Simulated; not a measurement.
Ba (bcc (W type), Im-3m) at seven volumes, LDA (plane waves, PAW), scaled uniformly. One row is withheld.

```
V (Å³/atom)  P (GPa)
-----------  -------
48.802             ?
50.410          0.70
52.019          0.33
53.628          0.00
55.237         -0.29
56.846         -0.55
58.455         -0.77
```

**Question.** Fit the shown pressures and predict the withheld one.

**Answer.** Third-order Birch–Murnaghan: P = (3/2)B₀(x^(7/2) − x^(5/2))[1 + (3/4)(B′ − 4)(x − 1)] with x = (V₀/V)^(2/3). Least squares on the six rows gives V₀ = 53.626 Å³/atom, B₀ = 10.28 GPa, B′ = 3.17. At V = 48.802, x = 1.0649 and P = 1.12 GPa. The run itself gave 1.11 GPa.

The cell was relaxed with LDA under the symmetry of its start. The volume lies 14 % below the measured one (static lattice; 0 K; as given in Gábor I. Csonka, John P. Perdew, Adrienn Ruzsinszky et al., Physical Review B (2009), arXiv:0903.4037). Spin–orbit coupling is left out wherever it is not named.

Potentials: the earlier of the program's two PAW sets. The files were generated under PBE; for other functionals the program regenerates the frozen cores, and for LDA and PBEsol the local potential too.
